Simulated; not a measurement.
Zinc-blende ZnTe was calculated with LDA (PAW).

Settings: plane-wave cutoff 520 eV, 10×10×10 k mesh, scalar-relativistic PAW data made under PBE.

Computed at the level's own relaxed cell.

Elastic tensor (GPa, Voigt notation, ions relaxed):

```
   78.1    44.2    44.2     0.0     0.0     0.0
   44.2    78.1    44.2     0.0     0.0     0.0
   44.2    44.2    78.1     0.0     0.0     0.0
    0.0     0.0     0.0    35.2     0.0     0.0
    0.0     0.0     0.0     0.0    35.2     0.0
    0.0     0.0     0.0     0.0     0.0    35.2
```

### Question
Work out the Voigt, Reuss and Hill averages of the bulk and shear moduli, Young's modulus and Poisson's ratio from the printed constants.

### Answer
K_V = [C11 + C22 + C33 + 2(C12 + C13 + C23)]/9 = [234.3 + 2 × 132.6]/9 = 55.5 GPa. G_V = [234.3 − 132.6 + 3 × 105.6]/15 = 27.9 GPa. From the compliances S = C⁻¹, K_R = 55.5 and G_R = 24.6 GPa. Hill means: K = 55.5, G = 26.2 GPa. E = 9KG/(3K + G) = 68 GPa, ν = (3K − 2G)/(6K + 2G) = 0.30, K/G = 2.12.

Measured, for comparison: elastic constant C11 71.1 GPa, elastic constant C12 40.7 GPa, elastic constant C44 31.3 GPa (temperature not stated, no zero-point or thermal correction; as tabulated in Oses et al. (2018), arXiv:1811.08464). Computed less measured: elastic constant C11 +10 %, elastic constant C12 +9 %, elastic constant C44 +12 %.

The computed numbers hold no vibrational or temperature effects.
